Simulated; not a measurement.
According to HSE06 (plane waves, PAW), HgS in the zinc blende structure (F-43m) relaxes to a = 5.923 Å. S has 4 nearest neighbours from 2.56 Å (tetrahedral); Hg has 4 nearest neighbours from 2.56 Å (tetrahedral).

It is gapped at this level: 0.37 eV (direct). The valence maximum lies at Γ and the conduction minimum at Γ.

The bulk modulus is 59.4 GPa. Bader charges are S -0.63, Hg +0.63 e.

Measured, for comparison: a (Å) 5.841 [room temperature; 295 K; as given in arXiv:0908.2634] against 5.923. The calculation is for a static lattice.

The cell was relaxed with HSE06 under the symmetry of its start. The hybrid was solved on a coarse mesh, the path and, where they were found, the r²SCAN edge points; its band edges are the extreme levels among these. Spin–orbit coupling is left out wherever it is not named.

Potentials: the later of the program's two PAW sets.
